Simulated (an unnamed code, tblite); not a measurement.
# The cluster RuBr₃: which spin state is lowest

Aim: set other spin states of the cluster RuBr₃ against its doublet, on many levels of theory.

Program: unnamed code, Gaussian basis. Level of theory: as each input shows. These are calculated values, not measurements.

Levels to be run: quartet, relaxed (GFN1-xTB, GFN2-xTB, PBE0-D4/def2-TZVP, PBE-D4/def2-TZVP, r2SCAN-D4/def2-TZVP, ωB97M-V/def2-TZVP, B3LYP-D4/def2-TZVP, PBE+10HF/def2-SVP, PBE+15HF/def2-SVP, PBE+40HF/def2-SVP, CCSD(T)/def2-SVP, MP2/def2-TZVP); the doublet's energies come from earlier runs.

7 further runs of the same task are left out: 2 for a known fault of the program, 1 that didn't finish, 4 set aside as unsound or not needed.

## (1) The geometry

The doublet was relaxed beforehand with r2SCAN-D4/def2-SVP. At that level it is the lowest of the isomers that a small search found.

4 atoms, charge 0, spin multiplicity 2.

Atoms are counted from 1 here; the program's logs count them from 0.

Bond lengths: Ru1–Br2 2.347 Å, Ru1–Br3 2.347 Å, Ru1–Br4 2.347 Å. Angles: Br2–Ru1–Br3 118.8°, Br2–Ru1–Br4 118.7°, Br3–Ru1–Br4 118.7°.

Ru takes a core potential in the def2 sets. No spin-orbit coupling is included.

## (2) Relaxing the quartet

File in.yaml:

```yaml
crystal:
  periodic: [false, false, false]
  atoms:
    - {symbol: Ru, position_ang: [0.127103, 0.045514, -0.146638]}
    - {symbol: Br, position_ang: [1.066877, -2.040393, 0.378183]}
    - {symbol: Br, position_ang: [0.628377, 1.886185, 1.220936]}
    - {symbol: Br, position_ang: [-1.822356, 0.108694, -1.452481]}
basis:
  gaussian: {orbitals: def2-SVP}
magnetization: {spin_polarized: true, initial_magnetization: 3}
hamiltonian: {xc: r2scan, dispersion: d4}
scf: {lower_state_search: "off"}
output: {orbitals: {seedname: orbitals}}
relax: {f_tol: 0.02, max_steps: 100}
```

Started as:

```console
$ dft run in.yaml --threads 4 --pin off --events-out ev --progress --plain --max-ram 4787MiB
```

The program printed, shortened:

```text
Functional definition: r2SCAN
  name "r2SCAN"
  cite "Furness, Kaplan, Ning, Perdew & Sun, J. Phys. Chem. Lett. 11, 8208 (2020) doi:10.1021/acs.jpclett.0c02405"
  cite "Furness, Kaplan, Ning, Perdew & Sun, J. Phys. Chem. Lett. 11, 9248 (2020) doi:10.1021/acs.jpclett.0c03077"
  parent r2scan
[...]
1334 factors; their error is unknown
[...]
mean field -212698.57055447 eV, -7816.5282956076 hartree, gradient 2.8e-6 eV, S^2 3.781104; 0 other end points of the search recorded, 0 dependent functions left out
[...]
reference -212698.57057250 eV, -7816.5282962700 hartree; 62, 59 occupied and 65, 68 virtual orbitals, 1334 factors
relax step   1: F+E_penalty+E_count = -212698.61088952 eV  Δ(F+E_penalty+E_count) = +0.000e0 eV  max|allowed force component| = 3.798e-1 eV/Å  Δτ_max = 0.0000 Å  (178 SCF iters, accepted)
[...]
relax step   5: F+E_penalty+E_count = -212698.88498795 eV  Δ(F+E_penalty+E_count) = -1.442e-3 eV  max|allowed force component| = 3.612e-2 eV/Å  Δτ_max = 0.0376 Å  (36 SCF iters, accepted)
[...]
relax step   6: F+E_penalty+E_count = -212698.88534036 eV  Δ(F+E_penalty+E_count) = -3.524e-4 eV  max|allowed force component| = 4.303e-3 eV/Å  Δτ_max = 0.0148 Å  (36 SCF iters, accepted)
Total energy: -212698.88535876 eV, -7816.5398644516 hartree
Atom 0 at     0.199853    -0.012649     0.166683 Å, force     0.000722    -0.003485    -0.004303 eV/Å
Atom 1 at     0.948552    -2.250150     0.100454 Å, force    -0.001816     0.003895     0.001182 eV/Å
Atom 2 at     0.442350     2.165288     1.042540 Å, force     0.000173     0.000438     0.001779 eV/Å
Atom 3 at    -1.590754     0.097511    -1.309677 Å, force     0.000921    -0.000848     0.001343 eV/Å
Dipole moment:     0.034550    -0.001796     0.029137 e Å
Checks for a lower state left out: stability, starts, cluster_reference, orbital_swaps, neighbouring_geometries, increment
```

Run time: 1.7 min. Hardware: 4 threads of Arm Neoverse V1, shared host.

Relaxation path:

| step | energy from step 1 (eV) | largest force component (eV/Å) |
| --- | --- | --- |
| 1 | 0.0000 | 0.3798 |
| 2 | -0.1729 | 0.4579 |
| 3 | -0.2589 | 0.2982 |
| 4 | -0.2727 | 0.1006 |
| 5 | -0.2741 | 0.0361 |
| 6 | -0.2744 | 0.0043 |

Close pairs (by a distance rule), those that changed most:

| bond | before (Å) | after (Å) | change (Å) |
| --- | --- | --- | --- |
| Ru1–Br4 | 2.347 | 2.323 | -0.024 |
| Ru1–Br2 | 2.347 | 2.360 | +0.013 |
| Ru1–Br3 | 2.347 | 2.360 | +0.013 |

## (3) Quartet, first pass, PBE0-D4/def2-SVP

start.molden holds the orbitals of an earlier run on this state, given as this run's starting guess.

File in.yaml:

```yaml
crystal:
  periodic: [false, false, false]
  atoms:
    - {symbol: Ru, position_ang: [0.199853, -0.012649, 0.166683]}
    - {symbol: Br, position_ang: [0.948552, -2.250150, 0.100454]}
    - {symbol: Br, position_ang: [0.442350, 2.165288, 1.042540]}
    - {symbol: Br, position_ang: [-1.590754, 0.097511, -1.309677]}
basis:
  gaussian: {orbitals: def2-SVP, initial_orbitals: start.molden}
magnetization: {spin_polarized: true, initial_magnetization: 3}
hamiltonian: {xc: pbe0, dispersion: d4}
output: {orbitals: {seedname: orbitals}}
```

Same command.

The program printed, shortened:

```text
Functional definition: PBE0
  name "PBE0"
  cite "Adamo & Barone, J. Chem. Phys. 110, 6158 (1999) doi:10.1063/1.478522"
  cite "Perdew, Burke & Ernzerhof, Phys. Rev. Lett. 77, 3865 (1996) doi:10.1103/PhysRevLett.77.3865"
  parent pbe
[...]
1241 factors; integrals over basis functions are off by at most 2.6e-4 eV
[...]
mean field -212673.25395668 eV, -7815.5979277989 hartree, gradient 4.5e-6 eV, S^2 3.777314; 7 other end points of the search recorded, 0 dependent functions left out
reference -212673.25399088 eV, -7815.5979290558 hartree; 62, 59 occupied and 65, 68 virtual orbitals, 1241 factors
Total energy: -212673.42291015 eV, -7815.6041367245 hartree
```

It took 23 s on 4 threads of Arm Neoverse V1, shared host; peak memory 0.69 GiB.

Report: HOMO -7.68 eV, LUMO -4.83 eV (over both spins); ⟨S²⟩ 3.777 (pure: 3.75).

## (4) Quartet, GFN1-xTB

Tight binding, by tblite at 300 K electronic temperature and without a spin-polarisation term:

```python
tblite.interface.Calculator('GFN1-xTB', numbers, positions, charge=0, uhf=3).singlepoint()
```

Energy -408.2390 eV.

## (5) Quartet, GFN2-xTB

Tight binding, by tblite at 300 K electronic temperature and without a spin-polarisation term:

```python
tblite.interface.Calculator('GFN2-xTB', numbers, positions, charge=0, uhf=3).singlepoint()
```

Energy -421.9877 eV.

## (6) Quartet, PBE0-D4/def2-TZVP

in.yaml, as its differences from that of step 3:

```diff
@@ -8,5 +8,6 @@
 basis:
-  gaussian: {orbitals: def2-SVP, initial_orbitals: start.molden}
+  gaussian: {orbitals: def2-TZVP, initial_orbitals: start.molden}
 magnetization: {spin_polarized: true, initial_magnetization: 3}
 hamiltonian: {xc: pbe0, dispersion: d4}
+scf: {omitted_lower_state_checks: [starts]}
 output: {orbitals: {seedname: orbitals}}
```

Launched as before.

The program printed, shortened:

```text
Functional definition: PBE0
  name "PBE0"
  cite "Adamo & Barone, J. Chem. Phys. 110, 6158 (1999) doi:10.1063/1.478522"
  cite "Perdew, Burke & Ernzerhof, Phys. Rev. Lett. 77, 3865 (1996) doi:10.1103/PhysRevLett.77.3865"
  parent pbe
[...]
1339 factors; integrals over basis functions are off by at most 7.0e-4 eV
[...]
mean field -212699.45495063 eV, -7816.5607965669 hartree, gradient 8.9e-7 eV, S^2 3.779040; 0 other end points of the search recorded, 0 dependent functions left out
reference -212699.45498096 eV, -7816.5607976814 hartree; 62, 59 occupied and 122, 125 virtual orbitals, 1339 factors
Total energy: -212699.62390023 eV, -7816.5670053501 hartree
Checks for a lower state left out: starts
```

Wall time 16 s (4 threads of Arm Neoverse V1, shared host); peak memory 0.97 GiB.

HOMO -7.72 eV, LUMO -4.84 eV (over both spins); ⟨S²⟩ 3.779 (pure: 3.75).

## (7) Quartet, PBE-D4/def2-TZVP

in.yaml, as its differences from that of step 6:

```diff
@@ -10,3 +10,3 @@
 magnetization: {spin_polarized: true, initial_magnetization: 3}
-hamiltonian: {xc: pbe0, dispersion: d4}
+hamiltonian: {xc: pbe, dispersion: d4}
 scf: {omitted_lower_state_checks: [starts]}
```

Launched as before.

The program printed:

```text
Functional definition: PBE
  name "PBE"
  cite "Perdew, Burke & Ernzerhof, Phys. Rev. Lett. 77, 3865 (1996) doi:10.1103/PhysRevLett.77.3865"
  parent pbe
  parameter kappa = 0.804
  parameter beta = 0.06672455060314922
  exchange = pbe_x(kappa = kappa, mu = beta*pi^2/3)
  correlation = pbe_c(beta = beta)
these checks for a lower state are left out or cut short: starts
1482 factors; their error is unknown
mean field evaluation 1: about -212693.4764 eV, gradient 1.0e1 eV
mean field evaluation 2: about -212693.6923 eV, gradient 3.8e-1 eV
mean field evaluation 4: about -212693.6279 eV, gradient 5.8e-2 eV
mean field evaluation 8: about -212693.6279 eV, gradient 2.5e-5 eV
mean field -212693.62787511 eV, -7816.3466554913 hartree, gradient 8.3e-6 eV, S^2 3.764409; 0 other end points of the search recorded, 0 dependent functions left out
reference -212693.62791624 eV, -7816.3466570027 hartree; 62, 59 occupied and 122, 125 virtual orbitals, 1482 factors
Total energy: -212693.82152875 eV, -7816.3537721311 hartree
Checks for a lower state left out: starts
```

Wall time 11 s (4 threads of Arm Neoverse V1, shared host).

From the report: HOMO -5.85 eV, LUMO -5.27 eV (over both spins); ⟨S²⟩ 3.764 (pure: 3.75).

## (8) Quartet, r2SCAN-D4/def2-TZVP

in.yaml, as its differences from that of step 7:

```diff
@@ -10,3 +10,3 @@
 magnetization: {spin_polarized: true, initial_magnetization: 3}
-hamiltonian: {xc: pbe, dispersion: d4}
+hamiltonian: {xc: r2scan, dispersion: d4}
 scf: {omitted_lower_state_checks: [starts]}
```

Launched as before.

The program printed, shortened:

```text
Functional definition: r2SCAN
  name "r2SCAN"
  cite "Furness, Kaplan, Ning, Perdew & Sun, J. Phys. Chem. Lett. 11, 8208 (2020) doi:10.1021/acs.jpclett.0c02405"
  cite "Furness, Kaplan, Ning, Perdew & Sun, J. Phys. Chem. Lett. 11, 9248 (2020) doi:10.1021/acs.jpclett.0c03077"
  parent r2scan
[...]
1482 factors; their error is unknown
[...]
mean field -212724.42580933 eV, -7817.4784586981 hartree, gradient 9.2e-6 eV, S^2 3.776685; 0 other end points of the search recorded, 0 dependent functions left out
reference -212724.42582395 eV, -7817.4784592354 hartree; 62, 59 occupied and 122, 125 virtual orbitals, 1482 factors
Total energy: -212724.46603709 eV, -7817.4799370412 hartree
Checks for a lower state left out: starts
```

It took 30 s on 4 threads of Arm Neoverse V1, shared host; peak memory 0.62 GiB.

HOMO -6.32 eV, LUMO -5.49 eV (over both spins); ⟨S²⟩ 3.777 (pure: 3.75).

## (9) Quartet, ωB97M-V/def2-TZVP

in.yaml, as its differences from that of step 8:

```diff
@@ -10,3 +10,3 @@
 magnetization: {spin_polarized: true, initial_magnetization: 3}
-hamiltonian: {xc: r2scan, dispersion: d4}
+hamiltonian: {xc: {name: wB97M-V}}
 scf: {omitted_lower_state_checks: [starts]}
```

The command is unchanged.

The program printed, shortened:

```text
Functional definition: wB97M-V
  name "wB97M-V"
  cite "Mardirossian & Head-Gordon, J. Chem. Phys. 144, 214110 (2016) doi:10.1063/1.4952647"
  cite "Becke, J. Chem. Phys. 107, 8554 (1997) doi:10.1063/1.475007"
  cite "Vydrov & Van Voorhis, J. Chem. Phys. 133, 244103 (2010) doi:10.1063/1.3521275"
  # Of w^i u^j: cxij and so on, Table III.
[...]
  gx(w, u) = 1 - cx + cx01*u + cx10*w
  gss(w, u) = css00 + css04*u^4 + css10*w + css20*w^2 + css43*w^4*u^3
  gos(w, u) = cos00 + cos10*w + (cos20 + cos21*u)*w^2 + (cos60 + cos61*u)*w^6
[...]
      + integral(e_c_pw_mod_opposite_spin*gos(b97_w_opposite, b97_u_opposite)) + vv10(b, c)
[...]
1339 factors; integrals over basis functions are off by at most 7.0e-4 eV
225 factors; integrals over basis functions are off by at most 5.7e-5 eV
[...]
mean field -212709.65788754 eV, -7816.9357475824 hartree, gradient 6.3e-6 eV, S^2 3.781773; 0 other end points of the search recorded, 0 dependent functions left out
reference -212709.65793473 eV, -7816.9357493169 hartree; 62, 59 occupied and 122, 125 virtual orbitals, 1339 factors
Total energy: -212709.65793473 eV, -7816.9357493169 hartree
Checks for a lower state left out: starts
```

Wall time 52 s (4 threads of Arm Neoverse V1, shared host); peak memory 1.4 GiB.

Report: HOMO -10.11 eV, LUMO -3.13 eV (over both spins); ⟨S²⟩ 3.782 (pure: 3.75).

(Part 1 of 2 ends here.)
